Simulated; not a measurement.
# [Ho(H2O)6]3+ (HoH₁₂O₆ (+3)) (quintet): one molecule under many settings

How do the results and run time of [Ho(H2O)6]3+ (HoH₁₂O₆ (+3)) (quintet) respond when the settings are drawn wide?

The runs use an electronic-structure code, Gaussian basis; the settings change from run to run.

### 1 The geometry

The structure was relaxed beforehand with PBE-D4/def2-SVP. Ho takes a core potential in def2 sets; no spin-orbit term is included.

19 atoms, charge 3, spin multiplicity 5.

Atoms are counted from 1 here; the program's logs count them from 0.

Bond lengths: Ho1–O2 2.315 Å, Ho1–O5 2.315 Å, Ho1–O8 2.315 Å, Ho1–O11 2.315 Å, Ho1–O14 2.315 Å, Ho1–O17 2.315 Å, O2–H3 0.987 Å, O2–H4 0.987 Å, O5–H6 0.987 Å, O5–H7 0.987 Å, O8–H9 0.987 Å, O8–H10 0.987 Å, O11–H12 0.987 Å, O11–H13 0.987 Å, O14–H15 0.987 Å, O14–H16 0.987 Å, O17–H18 0.987 Å, O17–H19 0.987 Å. Angles: O2–Ho1–O5 180.0°, O2–Ho1–O8 89.9°, O2–Ho1–O11 90.0°, O2–Ho1–O14 90.0°, O2–Ho1–O17 90.1°, O5–Ho1–O8 90.1°, O5–Ho1–O11 90.0°, O5–Ho1–O14 89.9°, O5–Ho1–O17 90.0°, O8–Ho1–O11 179.9°, O8–Ho1–O14 90.1°, O8–Ho1–O17 90.0°, O11–Ho1–O14 89.9°, O11–Ho1–O17 90.0°, O14–Ho1–O17 179.9°, Ho1–O2–H3 128.1°, Ho1–O2–H4 128.1°, H3–O2–H4 103.8° and more.

### 2 B97/def2-SVP

Contents of in.yaml:

```yaml
crystal:
  periodic: [false, false, false]
  atoms:
    - {symbol: Ho, position_ang: [0.000984, 0.000189, 0.000248]}
    - {symbol: O, position_ang: [0.168135, 0.188707, 2.301494]}
    - {symbol: H, position_ang: [0.150196, 1.010773, 2.847844]}
    - {symbol: H, position_ang: [0.274081, -0.533911, 2.965754]}
    - {symbol: O, position_ang: [-0.166902, -0.186815, -2.300999]}
    - {symbol: H, position_ang: [-0.273622, 0.536438, -2.964476]}
    - {symbol: H, position_ang: [-0.148542, -1.008334, -2.848230]}
    - {symbol: O, position_ang: [2.303160, 0.165476, -0.177096]}
    - {symbol: H, position_ang: [2.963255, 0.276616, 0.548568]}
    - {symbol: H, position_ang: [2.854282, 0.141088, -0.995870]}
    - {symbol: O, position_ang: [-2.300852, -0.166911, 0.179999]}
    - {symbol: H, position_ang: [-2.850204, -0.150140, 1.000070]}
    - {symbol: H, position_ang: [-2.962373, -0.272138, -0.545196]}
    - {symbol: O, position_ang: [-0.182274, 2.301199, -0.175705]}
    - {symbol: H, position_ang: [-1.003763, 2.848656, -0.165333]}
    - {symbol: H, position_ang: [0.541878, 2.964082, -0.279948]}
    - {symbol: O, position_ang: [0.179616, -2.301346, 0.173038]}
    - {symbol: H, position_ang: [-0.546310, -2.962167, 0.278146]}
    - {symbol: H, position_ang: [0.999265, -2.851468, 0.157662]}
basis:
  gaussian: {orbitals: def2-SVP}
total_charge: 3
magnetization: {spin_polarized: true, initial_magnetization: 4}
hamiltonian: {xc: {name: B97}}
output: {forces: true}
```

Command:

```
$ dft run in.yaml --threads 4 --pin off --events-out ev --progress --plain --max-ram 6963MiB
```

Standard output (excerpt; [...] marks lines left out):

```text
Functional definition: B97
  name "B97"
  cite "Becke, J. Chem. Phys. 107, 8554 (1997) doi:10.1063/1.475007"
[...]
      + integral(e_c_pw_opposite_spin*poly(b97_u_opposite, cos0, cos1, cos2))
basis functions trapped inside cores are left out: 1
1961 factors; integrals over basis functions are off by at most 1.5e-3 eV
[...]
mean field -38249.09725755 eV, -1405.6283980455 hartree, gradient 1.8e-6 eV, S^2 6.003080; 6 other end points of the search recorded, 0 dependent functions left out
[...]
reference -38249.09731805 eV, -1405.6284002692 hartree; 50, 46 occupied and 171, 175 virtual orbitals, 1961 factors
Total energy: -38249.09731805 eV, -1405.6284002692 hartree
Atom 0 at     0.000984     0.000189     0.000248 Å, force     0.000370     0.000155     0.000286 eV/Å
Atom 1 at     0.168135     0.188707     2.301494 Å, force     0.041552     0.046792     0.570066 eV/Å
Atom 2 at     0.150196     1.010773     2.847844 Å, force     0.008094    -0.340812    -0.211403 eV/Å
Atom 3 at     0.274081    -0.533911     2.965754 Å, force    -0.043316     0.302037    -0.261163 eV/Å
Atom 4 at    -0.166902    -0.186815    -2.300999 Å, force    -0.041769    -0.047004    -0.572274 eV/Å
Atom 5 at    -0.273622     0.536438    -2.964476 Å, force     0.045089    -0.303498     0.261453 eV/Å
Atom 6 at    -0.148542    -1.008334    -2.848230 Å, force    -0.009274     0.342362     0.213016 eV/Å
Atom 7 at     2.303160     0.165476    -0.177096 Å, force     0.571609     0.040229    -0.045767 eV/Å
Atom 8 at     2.963255     0.276616     0.548568 Å, force    -0.259683    -0.046070    -0.304235 eV/Å
Atom 9 at     2.854282     0.141088    -0.995870 Å, force    -0.214677     0.013375     0.341250 eV/Å
Atom 10 at    -2.300852    -0.166911     0.179999 Å, force    -0.570485    -0.042045     0.045201 eV/Å
Atom 11 at    -2.850204    -0.150140     1.000070 Å, force     0.212153    -0.007442    -0.339595 eV/Å
Atom 12 at    -2.962373    -0.272138    -0.545196 Å, force     0.259485     0.042049     0.302957 eV/Å
Atom 13 at    -0.182274     2.301199    -0.175705 Å, force    -0.046381     0.570838    -0.045699 eV/Å
Atom 14 at    -1.003763     2.848656    -0.165333 Å, force     0.342305    -0.212121    -0.003632 eV/Å
Atom 15 at     0.541878     2.964082    -0.279948 Å, force    -0.303116    -0.261135     0.041893 eV/Å
Atom 16 at     0.179616    -2.301346     0.173038 Å, force     0.044433    -0.572478     0.040729 eV/Å
Atom 17 at    -0.546310    -2.962167     0.278146 Å, force     0.305150     0.260614    -0.042059 eV/Å
Atom 18 at     0.999265    -2.851468     0.157662 Å, force    -0.341538     0.214154     0.008976 eV/Å
Dipole moment:    -0.001036    -0.000434    -0.000930 e Å
```

Wall time 8.1 min (4 threads of Arm Neoverse V2, shared host); peak memory 1.6 GiB.

Largest force 0.576 eV/Å, ⟨S²⟩ 6.003.

### 3 HF/def2-mTZVP

in.yaml, as its differences from that of step 2:

```diff
@@ -23,6 +23,6 @@
 basis:
-  gaussian: {orbitals: def2-SVP}
+  gaussian: {orbitals: def2-mTZVP}
 total_charge: 3
 magnetization: {spin_polarized: true, initial_magnetization: 4}
-hamiltonian: {xc: {name: B97}}
-output: {forces: true}
+hamiltonian: {xc: {name: HF}}
+scf: {omitted_lower_state_checks: [starts]}
```

The command is unchanged.

Standard output:

```text
Functional definition: HF
  name "HF"
  cite "Fock, Z. Phys. 61, 126 (1930) doi:10.1007/BF01340294"
  parent pbe
  exchange = exact_x
  correlation = 0
these checks for a lower state are left out or cut short: starts
basis functions trapped inside cores are left out: 1
2456 factors; their error is unknown
mean field evaluation 1: about -37886.5717 eV, gradient 3.6e2 eV
mean field evaluation 2: about -34743.0882 eV, gradient 9.8e2 eV
mean field evaluation 4: about -36377.4663 eV, gradient 7.2e2 eV
mean field evaluation 8: about -37977.2836 eV, gradient 2.7e2 eV
mean field evaluation 16: about -38127.5811 eV, gradient 5.0e0 eV
mean field evaluation 32: about -38128.6118 eV, gradient 1.4e-4 eV
mean field -38128.61184844 eV, -1401.2006409288 hartree, gradient 6.8e-6 eV, S^2 6.004910; 0 other end points of the search recorded, 0 dependent functions left out
reference -38128.61184844 eV, -1401.2006409288 hartree; 50, 46 occupied and 198, 202 virtual orbitals, 2456 factors
Total energy: -38128.61184844 eV, -1401.2006409288 hartree
Checks for a lower state left out: starts
```

Run time: 60 s. Hardware: 4 threads of Arm Neoverse V2, shared host; peak memory 2.2 GiB.

⟨S²⟩ 6.005.

### 4 revPBE/def2-mTZVPP


Contents of in.yaml:

```yaml
crystal:
  periodic: [false, false, false]
  atoms:
    - {symbol: Ho, position_ang: [-0.290777, 0.026998, 0.007349]}
    - {symbol: O, position_ang: [0.453746, 0.402381, 2.152315]}
    - {symbol: H, position_ang: [0.077982, 0.797657, 2.821847]}
    - {symbol: H, position_ang: [-0.231098, -0.460024, 3.202308]}
    - {symbol: O, position_ang: [-0.458396, 0.039013, -2.359039]}
    - {symbol: H, position_ang: [-0.239568, 0.427572, -2.724414]}
    - {symbol: H, position_ang: [-0.103206, -0.719050, -2.954110]}
    - {symbol: O, position_ang: [2.510147, -0.270233, -0.433217]}
    - {symbol: H, position_ang: [3.163094, 0.373649, 0.622434]}
    - {symbol: H, position_ang: [3.001853, -0.013080, -1.055629]}
    - {symbol: O, position_ang: [-2.123067, -0.096384, 0.507866]}
    - {symbol: H, position_ang: [-2.774518, -0.470019, 0.959483]}
    - {symbol: H, position_ang: [-2.964565, -0.209799, -0.627889]}
    - {symbol: O, position_ang: [0.002548, 2.140589, 0.032008]}
    - {symbol: H, position_ang: [-0.787114, 2.656837, -0.147967]}
    - {symbol: H, position_ang: [0.219616, 2.862201, -0.103110]}
    - {symbol: O, position_ang: [0.101486, -2.454592, 0.031749]}
    - {symbol: H, position_ang: [-0.545017, -2.846875, 0.122322]}
    - {symbol: H, position_ang: [1.078439, -2.795382, -0.049518]}
basis:
  gaussian: {orbitals: def2-mTZVPP}
total_charge: 3
magnetization: {spin_polarized: true, initial_magnetization: 4}
hamiltonian: {xc: {name: revPBE}, dispersion: d3bjatm}
scf: {lower_state_search: full}
output: {forces: true}
```

Launched as before.

Standard output (excerpt; [...] marks lines left out):

```text
Functional definition: revPBE
  name "revPBE"
  cite "Zhang & Yang, Phys. Rev. Lett. 80, 890 (1998) doi:10.1103/PhysRevLett.80.890"
  cite "Perdew, Burke & Ernzerhof, Phys. Rev. Lett. 77, 3865 (1996) doi:10.1103/PhysRevLett.77.3865"
[...]
basis functions trapped inside cores are left out: 1
2180 factors; their error is unknown
[...]
mean field -38239.82263062 eV, -1405.2875617927 hartree, gradient 6.7e-6 eV, S^2 6.004719; 16 other end points of the search recorded, 0 dependent functions left out
[...]
reference -38239.82269169 eV, -1405.2875640370 hartree; 50, 46 occupied and 222, 226 virtual orbitals, 2180 factors
Total energy: -38240.66678138 eV, -1405.3185837607 hartree
Atom 0 at    -0.290777     0.026998     0.007349 Å, force     7.799384    -2.169747    -1.636976 eV/Å
Atom 1 at     0.453746     0.402381     2.152315 Å, force     0.634899    -7.497781    -2.349614 eV/Å
[...]
Atom 9 at     3.001853    -0.013080    -1.055629 Å, force     6.995808     3.563150    -8.837782 eV/Å
Atom 10 at    -2.123067    -0.096384     0.507866 Å, force    -4.225839     1.725201    -6.622723 eV/Å
Atom 11 at    -2.774518    -0.470019     0.959483 Å, force    -5.261636    -2.902752     4.803363 eV/Å
Atom 12 at    -2.964565    -0.209799    -0.627889 Å, force     2.568451     0.605742     3.187498 eV/Å
Atom 13 at     0.002548     2.140589     0.032008 Å, force    -7.169992   -17.300347     3.077812 eV/Å
Atom 14 at    -0.787114     2.656837    -0.147967 Å, force    -4.477455    -1.038565     0.047778 eV/Å
Atom 15 at     0.219616     2.862201    -0.103110 Å, force    11.531770    20.758458    -3.391753 eV/Å
Atom 16 at     0.101486    -2.454592     0.031749 Å, force    20.902206    14.099435    -2.990361 eV/Å
Atom 17 at    -0.545017    -2.846875     0.122322 Å, force   -18.111578   -13.356910     2.652865 eV/Å
Atom 18 at     1.078439    -2.795382    -0.049518 Å, force    -2.929217    -0.260092     0.336821 eV/Å
Dipole moment:    -0.591535     0.121937     0.187449 e Å
```

It took 3.2 min on 4 threads of Arm Neoverse V2, shared host; peak memory 1.4 GiB.

Largest force 96.980 eV/Å, ⟨S²⟩ 6.005.

### 5 All runs side by side

```
             level  charge  multiplicity  geometry  functions  energy (eV)     time
      B97/def2-SVP       3             5   relaxed        221   -38249.097  8.1 min
     HF/def2-mTZVP       3             5   relaxed        248   -38128.612     60 s
revPBE/def2-mTZVPP       3             5    shaken        272   -38240.667  3.2 min
```

### 6 Outcome

| quantity | value |
| --- | --- |
| runs | 3 |
| quickest | HF/def2-mTZVP, 60 s |
| slowest | B97/def2-SVP, 8.1 min |
| spread of total energies, same state and geometry | 120.5 eV |

In words: B97/def2-SVP took 8 times as long as HF/def2-mTZVP. The jobs differ in tasks and options as well as level. Total energies at one charge and spin differ by 120 eV between levels, so only differences within one level mean anything. At the PBE-D4/def2-SVP geometry and in the same state, the sound runs without point charges leave forces up to 0.58 eV/Å (B97/def2-SVP), against 97.0 eV/Å where the atoms were moved.
